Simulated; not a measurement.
# CHN (singlet): B3LYP, r2SCANh, wB97M-V over a scan of the scale of all distances, 6-31G, part 3 of 3

Gaussian basis; 6-31G, all electrons in the functionals.

## 21. wB97M-V, 1.275

in.yaml reads:

```yaml
crystal:
  periodic: [false, false, false]
  atoms:
    - {symbol: N, position_ang: [0.000000, 0.000000, 1.427973]}
    - {symbol: C, position_ang: [0.000000, 0.000000, -0.032674]}
    - {symbol: H, position_ang: [0.000000, 0.000000, -1.395299]}
basis:
  gaussian: {orbitals: 6-31G}
magnetization: {spin_polarized: true, initial_magnetization: 0}
hamiltonian: {xc: {name: wB97M-V}}
output: {orbitals: {seedname: orbitals}}
```

Command:

```
$ dft run in.yaml --threads 1 --pin off --events-out ev --progress --plain --max-ram 2393MiB
```

Output:

```text
Functional definition: wB97M-V
  name "wB97M-V"
  cite "Mardirossian & Head-Gordon, J. Chem. Phys. 144, 214110 (2016) doi:10.1063/1.4952647"
  cite "Becke, J. Chem. Phys. 107, 8554 (1997) doi:10.1063/1.475007"
  cite "Vydrov & Van Voorhis, J. Chem. Phys. 133, 244103 (2010) doi:10.1063/1.3521275"
  # Of w^i u^j: cxij and so on, Table III.
  parameter omega = 0.3/bohr
  parameter cx = 0.15
  parameter cx01 = 1.007
  parameter cx10 = 0.259
  parameter css00 = 0.443
  parameter css04 = -1.437
  parameter css10 = -4.535
  parameter css20 = -3.390
  parameter css43 = 4.278
  parameter cos00 = 1.000
  parameter cos10 = 1.358
  parameter cos20 = 2.924
  parameter cos21 = -8.812
  parameter cos60 = -1.390
  parameter cos61 = 9.142
  parameter b = 6.0
  parameter c = 0.01
  gx(w, u) = 1 - cx + cx01*u + cx10*w
  gss(w, u) = css00 + css04*u^4 + css10*w + css20*w^2 + css43*w^4*u^3
  gos(w, u) = cos00 + cos10*w + (cos20 + cos21*u)*w^2 + (cos60 + cos61*u)*w^6
  exchange = spin_sum(e_x_unif_sr(omega)*gx(b97_w, b97_u_x)) + cx*exact_x_sr(omega) + exact_x_lr(omega)
  correlation = spin_sum(e_c_pw_mod_same_spin*gss(b97_w, b97_u_same))
      + integral(e_c_pw_mod_opposite_spin*gos(b97_w_opposite, b97_u_opposite)) + vv10(b, c)
291 factors; integrals over basis functions are off by at most 2.4e-4 eV
91 factors; integrals over basis functions are off by at most 7.5e-6 eV
mean field evaluation 1: about -2531.5208 eV, gradient 3.2e1 eV
mean field evaluation 2: about -2509.8069 eV, gradient 7.4e1 eV
mean field evaluation 4: about -2536.4830 eV, gradient 9.6e-1 eV
mean field evaluation 8: about -2536.4913 eV, gradient 9.2e-3 eV
mean field evaluation 16: about -2536.4913 eV, gradient 5.3e-6 eV
mean field -2536.49129446 eV, -93.2143357760 hartree, gradient 5.3e-6 eV, S^2 0.000000; 1 other end points of the search recorded, 0 dependent functions left out
reference -2536.49131149 eV, -93.2143364017 hartree; 7, 7 occupied and 13, 13 virtual orbitals, 291 factors
Total energy: -2536.49131149 eV, -93.2143364017 hartree
```

It took 1.7 s on 1 thread of Arm Neoverse V1, shared host.

From the report: ⟨S²⟩ of the determinant 0.000 (pure singlet: 0.00).

From 1.000: +3.937 eV.

## 22. wB97M-V, 1.523

in.yaml reads:

```yaml
crystal:
  periodic: [false, false, false]
  atoms:
    - {symbol: N, position_ang: [0.000000, 0.000000, 1.705728]}
    - {symbol: C, position_ang: [0.000000, 0.000000, -0.039030]}
    - {symbol: H, position_ang: [0.000000, 0.000000, -1.666698]}
basis:
  gaussian: {orbitals: 6-31G}
magnetization: {spin_polarized: true, initial_magnetization: 0}
hamiltonian: {xc: {name: wB97M-V}}
output: {orbitals: {seedname: orbitals}}
```

The command is unchanged.

Output:

```text
Functional definition: wB97M-V
  name "wB97M-V"
  cite "Mardirossian & Head-Gordon, J. Chem. Phys. 144, 214110 (2016) doi:10.1063/1.4952647"
  cite "Becke, J. Chem. Phys. 107, 8554 (1997) doi:10.1063/1.475007"
  cite "Vydrov & Van Voorhis, J. Chem. Phys. 133, 244103 (2010) doi:10.1063/1.3521275"
  # Of w^i u^j: cxij and so on, Table III.
  parameter omega = 0.3/bohr
  parameter cx = 0.15
  parameter cx01 = 1.007
  parameter cx10 = 0.259
  parameter css00 = 0.443
  parameter css04 = -1.437
  parameter css10 = -4.535
  parameter css20 = -3.390
  parameter css43 = 4.278
  parameter cos00 = 1.000
  parameter cos10 = 1.358
  parameter cos20 = 2.924
  parameter cos21 = -8.812
  parameter cos60 = -1.390
  parameter cos61 = 9.142
  parameter b = 6.0
  parameter c = 0.01
  gx(w, u) = 1 - cx + cx01*u + cx10*w
  gss(w, u) = css00 + css04*u^4 + css10*w + css20*w^2 + css43*w^4*u^3
  gos(w, u) = cos00 + cos10*w + (cos20 + cos21*u)*w^2 + (cos60 + cos61*u)*w^6
  exchange = spin_sum(e_x_unif_sr(omega)*gx(b97_w, b97_u_x)) + cx*exact_x_sr(omega) + exact_x_lr(omega)
  correlation = spin_sum(e_c_pw_mod_same_spin*gss(b97_w, b97_u_same))
      + integral(e_c_pw_mod_opposite_spin*gos(b97_w_opposite, b97_u_opposite)) + vv10(b, c)
291 factors; integrals over basis functions are off by at most 2.7e-4 eV
91 factors; integrals over basis functions are off by at most 1.0e-5 eV
mean field evaluation 1: about -2521.0337 eV, gradient 4.3e1 eV
mean field evaluation 2: about -2445.1603 eV, gradient 1.1e2 eV
mean field evaluation 4: about -2531.1055 eV, gradient 2.9e0 eV
mean field evaluation 8: about -2531.1488 eV, gradient 1.3e-1 eV
mean field evaluation 16: about -2531.2993 eV, gradient 1.1e0 eV
mean field evaluation 32: about -2531.8148 eV, gradient 1.5e-1 eV
mean field -2531.81677493 eV, -93.0425503518 hartree, gradient 4.9e-6 eV, S^2 1.225015; 3 other end points of the search recorded, 0 dependent functions left out
reference -2531.81679302 eV, -93.0425510163 hartree; 7, 7 occupied and 13, 13 virtual orbitals, 291 factors
Total energy: -2531.81679302 eV, -93.0425510163 hartree
```

Wall time 4.7 s (1 thread of Arm Neoverse V1, shared host).

From the report: ⟨S²⟩ of the determinant 1.225 (pure singlet: 0.00). The determinant is far from a pure spin state, so its energy mixes those of several spin states (harmless only where they are near-degenerate, as at dissociation).

From 1.000: +8.612 eV.

## 23. wB97M-V, 1.732

in.yaml reads:

```yaml
crystal:
  periodic: [false, false, false]
  atoms:
    - {symbol: N, position_ang: [0.000000, 0.000000, 1.939804]}
    - {symbol: C, position_ang: [0.000000, 0.000000, -0.044386]}
    - {symbol: H, position_ang: [0.000000, 0.000000, -1.895418]}
basis:
  gaussian: {orbitals: 6-31G}
magnetization: {spin_polarized: true, initial_magnetization: 0}
hamiltonian: {xc: {name: wB97M-V}}
output: {forces: true, orbitals: {seedname: orbitals}}
```

Launched as before.

Output:

```text
Functional definition: wB97M-V
  name "wB97M-V"
  cite "Mardirossian & Head-Gordon, J. Chem. Phys. 144, 214110 (2016) doi:10.1063/1.4952647"
  cite "Becke, J. Chem. Phys. 107, 8554 (1997) doi:10.1063/1.475007"
  cite "Vydrov & Van Voorhis, J. Chem. Phys. 133, 244103 (2010) doi:10.1063/1.3521275"
  # Of w^i u^j: cxij and so on, Table III.
  parameter omega = 0.3/bohr
  parameter cx = 0.15
  parameter cx01 = 1.007
  parameter cx10 = 0.259
  parameter css00 = 0.443
  parameter css04 = -1.437
  parameter css10 = -4.535
  parameter css20 = -3.390
  parameter css43 = 4.278
  parameter cos00 = 1.000
  parameter cos10 = 1.358
  parameter cos20 = 2.924
  parameter cos21 = -8.812
  parameter cos60 = -1.390
  parameter cos61 = 9.142
  parameter b = 6.0
  parameter c = 0.01
  gx(w, u) = 1 - cx + cx01*u + cx10*w
  gss(w, u) = css00 + css04*u^4 + css10*w + css20*w^2 + css43*w^4*u^3
  gos(w, u) = cos00 + cos10*w + (cos20 + cos21*u)*w^2 + (cos60 + cos61*u)*w^6
  exchange = spin_sum(e_x_unif_sr(omega)*gx(b97_w, b97_u_x)) + cx*exact_x_sr(omega) + exact_x_lr(omega)
  correlation = spin_sum(e_c_pw_mod_same_spin*gss(b97_w, b97_u_same))
      + integral(e_c_pw_mod_opposite_spin*gos(b97_w_opposite, b97_u_opposite)) + vv10(b, c)
291 factors; integrals over basis functions are off by at most 1.9e-4 eV
91 factors; integrals over basis functions are off by at most 1.4e-5 eV
mean field evaluation 1: about -2510.7338 eV, gradient 5.3e1 eV
mean field evaluation 2: about -2339.5300 eV, gradient 1.5e2 eV
mean field evaluation 4: about -2525.8478 eV, gradient 1.9e1 eV
mean field evaluation 8: about -2527.5800 eV, gradient 2.9e-1 eV
mean field evaluation 16: about -2527.5797 eV, gradient 4.3e-5 eV
mean field evaluation 32: about -2529.3753 eV, gradient 6.2e-4 eV
mean field evaluation 64: about -2529.3753 eV, gradient 3.0e-5 eV
mean field -2529.37534696 eV, -92.9528295286 hartree, gradient 2.2e-5 eV, S^2 2.205739; 6 other end points of the search recorded, 0 dependent functions left out
the calculation of the forces begins
reference -2529.37536577 eV, -92.9528302198 hartree; 7, 7 occupied and 13, 13 virtual orbitals, 291 factors
Total energy: -2529.37536577 eV, -92.9528302198 hartree
Atom 0 at     0.000000     0.000000     1.939804 Å, force     0.000000    -0.000000    -3.861570 eV/Å
Atom 1 at     0.000000     0.000000    -0.044386 Å, force    -0.000000    -0.000000     0.884551 eV/Å
Atom 2 at     0.000000     0.000000    -1.895418 Å, force     0.000000     0.000000     2.977019 eV/Å
Dipole moment:    -0.000000     0.000000    -0.297819 e Å
```

It took 6 s on 1 thread of Arm Neoverse V1, shared host.

From the report: ⟨S²⟩ of the determinant 2.206 (pure singlet: 0.00). The determinant is far from a pure spin state, so its energy mixes those of several spin states (harmless only where they are near-degenerate, as at dissociation).

From 1.000: +11.053 eV.

## 24. wB97M-V, 2.032

in.yaml reads:

```yaml
crystal:
  periodic: [false, false, false]
  atoms:
    - {symbol: N, position_ang: [0.000000, 0.000000, 2.275797]}
    - {symbol: C, position_ang: [0.000000, 0.000000, -0.052074]}
    - {symbol: H, position_ang: [0.000000, 0.000000, -2.223723]}
basis:
  gaussian: {orbitals: 6-31G}
magnetization: {spin_polarized: true, initial_magnetization: 0}
hamiltonian: {xc: {name: wB97M-V}}
output: {forces: true, orbitals: {seedname: orbitals}}
```

The command is unchanged.

Output:

```text
Functional definition: wB97M-V
  name "wB97M-V"
  cite "Mardirossian & Head-Gordon, J. Chem. Phys. 144, 214110 (2016) doi:10.1063/1.4952647"
  cite "Becke, J. Chem. Phys. 107, 8554 (1997) doi:10.1063/1.475007"
  cite "Vydrov & Van Voorhis, J. Chem. Phys. 133, 244103 (2010) doi:10.1063/1.3521275"
  # Of w^i u^j: cxij and so on, Table III.
  parameter omega = 0.3/bohr
  parameter cx = 0.15
  parameter cx01 = 1.007
  parameter cx10 = 0.259
  parameter css00 = 0.443
  parameter css04 = -1.437
  parameter css10 = -4.535
  parameter css20 = -3.390
  parameter css43 = 4.278
  parameter cos00 = 1.000
  parameter cos10 = 1.358
  parameter cos20 = 2.924
  parameter cos21 = -8.812
  parameter cos60 = -1.390
  parameter cos61 = 9.142
  parameter b = 6.0
  parameter c = 0.01
  gx(w, u) = 1 - cx + cx01*u + cx10*w
  gss(w, u) = css00 + css04*u^4 + css10*w + css20*w^2 + css43*w^4*u^3
  gos(w, u) = cos00 + cos10*w + (cos20 + cos21*u)*w^2 + (cos60 + cos61*u)*w^6
  exchange = spin_sum(e_x_unif_sr(omega)*gx(b97_w, b97_u_x)) + cx*exact_x_sr(omega) + exact_x_lr(omega)
  correlation = spin_sum(e_c_pw_mod_same_spin*gss(b97_w, b97_u_same))
      + integral(e_c_pw_mod_opposite_spin*gos(b97_w_opposite, b97_u_opposite)) + vv10(b, c)
291 factors; integrals over basis functions are off by at most 1.6e-4 eV
91 factors; integrals over basis functions are off by at most 2.0e-5 eV
mean field evaluation 1: about -2494.6439 eV, gradient 6.5e1 eV
mean field evaluation 2: about -2244.9657 eV, gradient 1.2e2 eV
mean field evaluation 4: about -2507.1698 eV, gradient 5.0e1 eV
mean field evaluation 8: about -2524.0259 eV, gradient 2.9e0 eV
mean field evaluation 16: about -2524.0847 eV, gradient 2.3e-3 eV
mean field evaluation 32: about -2526.8067 eV, gradient 1.8e-5 eV
mean field evaluation 64: about -2528.2003 eV, gradient 1.3e-5 eV
mean field -2528.20034289 eV, -92.9096489256 hartree, gradient 2.7e-6 eV, S^2 2.869222; 3 other end points of the search recorded, 0 dependent functions left out
the calculation of the forces begins
reference -2528.20036258 eV, -92.9096496491 hartree; 7, 7 occupied and 13, 13 virtual orbitals, 291 factors
Total energy: -2528.20036258 eV, -92.9096496491 hartree
Atom 0 at     0.000000     0.000000     2.275797 Å, force     0.000000     0.000000    -0.754921 eV/Å
Atom 1 at     0.000000     0.000000    -0.052074 Å, force    -0.000000    -0.000000    -0.027664 eV/Å
Atom 2 at     0.000000     0.000000    -2.223723 Å, force     0.000000     0.000000     0.782586 eV/Å
Dipole moment:    -0.000000     0.000000    -0.127535 e Å
```

Wall time 7.5 s (1 thread of Arm Neoverse V1, shared host).

From the report: ⟨S²⟩ of the determinant 2.869 (pure singlet: 0.00). The determinant is far from a pure spin state, so its energy mixes those of several spin states (harmless only where they are near-degenerate, as at dissociation).

From 1.000: +12.228 eV.

## 25. wB97M-V, 2.444

in.yaml reads:

```yaml
crystal:
  periodic: [false, false, false]
  atoms:
    - {symbol: N, position_ang: [0.000000, 0.000000, 2.737229]}
    - {symbol: C, position_ang: [0.000000, 0.000000, -0.062632]}
    - {symbol: H, position_ang: [0.000000, 0.000000, -2.674596]}
basis:
  gaussian: {orbitals: 6-31G}
magnetization: {spin_polarized: true, initial_magnetization: 0}
hamiltonian: {xc: {name: wB97M-V}}
output: {orbitals: {seedname: orbitals}}
```

The command is unchanged.

Output:

```text
Functional definition: wB97M-V
  name "wB97M-V"
  cite "Mardirossian & Head-Gordon, J. Chem. Phys. 144, 214110 (2016) doi:10.1063/1.4952647"
  cite "Becke, J. Chem. Phys. 107, 8554 (1997) doi:10.1063/1.475007"
  cite "Vydrov & Van Voorhis, J. Chem. Phys. 133, 244103 (2010) doi:10.1063/1.3521275"
  # Of w^i u^j: cxij and so on, Table III.
  parameter omega = 0.3/bohr
  parameter cx = 0.15
  parameter cx01 = 1.007
  parameter cx10 = 0.259
  parameter css00 = 0.443
  parameter css04 = -1.437
  parameter css10 = -4.535
  parameter css20 = -3.390
  parameter css43 = 4.278
  parameter cos00 = 1.000
  parameter cos10 = 1.358
  parameter cos20 = 2.924
  parameter cos21 = -8.812
  parameter cos60 = -1.390
  parameter cos61 = 9.142
  parameter b = 6.0
  parameter c = 0.01
  gx(w, u) = 1 - cx + cx01*u + cx10*w
  gss(w, u) = css00 + css04*u^4 + css10*w + css20*w^2 + css43*w^4*u^3
  gos(w, u) = cos00 + cos10*w + (cos20 + cos21*u)*w^2 + (cos60 + cos61*u)*w^6
  exchange = spin_sum(e_x_unif_sr(omega)*gx(b97_w, b97_u_x)) + cx*exact_x_sr(omega) + exact_x_lr(omega)
  correlation = spin_sum(e_c_pw_mod_same_spin*gss(b97_w, b97_u_same))
      + integral(e_c_pw_mod_opposite_spin*gos(b97_w_opposite, b97_u_opposite)) + vv10(b, c)
291 factors; integrals over basis functions are off by at most 2.0e-4 eV
91 factors; integrals over basis functions are off by at most 2.0e-5 eV
mean field evaluation 1: about -2467.3618 eV, gradient 7.7e1 eV
mean field evaluation 2: about -2205.5996 eV, gradient 1.2e2 eV
mean field evaluation 4: about -2485.9842 eV, gradient 6.9e1 eV
mean field evaluation 8: about -2516.4587 eV, gradient 2.3e1 eV
mean field evaluation 16: about -2521.2428 eV, gradient 4.5e0 eV
mean field evaluation 32: about -2526.4320 eV, gradient 4.4e-5 eV
mean field evaluation 64: about -2527.8704 eV, gradient 1.4e-5 eV
mean field -2527.87037665 eV, -92.8975228899 hartree, gradient 1.6e-6 eV, S^2 2.988559; 3 other end points of the search recorded, 0 dependent functions left out
reference -2527.87039786 eV, -92.8975236694 hartree; 7, 7 occupied and 13, 13 virtual orbitals, 291 factors
Total energy: -2527.87039786 eV, -92.8975236694 hartree
```

It took 15 s on 1 thread of Arm Neoverse V1, shared host.

From the report: ⟨S²⟩ of the determinant 2.989 (pure singlet: 0.00). The determinant is far from a pure spin state, so its energy mixes those of several spin states (harmless only where they are near-degenerate, as at dissociation).

From 1.000: +12.558 eV.

## 26. Against the wave-function levels

The yardstick is full CI for this spin, exact in this basis with these frozen cores. It comes from earlier runs at the same points. Energies in eV, counted from 1.000; blanks weren't run or aren't comparable.

| level | 0.869 | 1.000 | 1.111 | 1.275 | 1.523 | 1.732 | 2.032 | 2.444 |
| --- | --- | --- | --- | --- | --- | --- | --- | --- |
| FCI | 3.438 | 0.000 | 0.386 | 2.883 | 6.947 | 9.378 | 11.011 | 11.279 |
| B3LYP | 3.053 | 0.000 | 0.701 | 3.714 | 8.132 | 10.536 | 11.986 | 12.469 |
| r2SCANh | 3.051 | 0.000 | 0.713 | 3.739 | 7.903 | 10.151 | 11.496 | 12.002 |
| wB97M-V | 3.023 | 0.000 | 0.766 | 3.937 | 8.612 | 11.053 | 12.228 | 12.558 |

Largest miss and mean time a point (FCI took 3.6 min a point; shared hosts):

| level | largest miss (eV) | where | time a point |
| --- | --- | --- | --- |
| B3LYP | +1.189 | 2.444 | 0.82 s |
| r2SCANh | +0.956 | 1.523 | 2.3 s |
| wB97M-V | +1.676 | 1.732 | 5.1 s |

## 27. Outcome

This closing draws on all 3 parts.

| quantity | value |
| --- | --- |
| span of the FCI curve | 11.279 eV |
| largest miss, B3LYP | +1.189 eV (2.444) |
| largest miss, r2SCANh | +0.956 eV (1.523) |
| largest miss, wB97M-V | +1.676 eV (1.732) |

Of the functionals, r2SCANh keep the smallest largest miss at the points compared (at most 0.956 eV) and wB97M-V strays most (1.676 eV, at 1.732). B3LYP, r2SCANh, wB97M-V clearly break the spin symmetry at some points (⟨S²⟩ up to 2.99 above the pure value), so energy there is bought with a mixed spin. Functionals and the yardstick converge differently with the basis, so part of each miss in 6-31G is the basis.
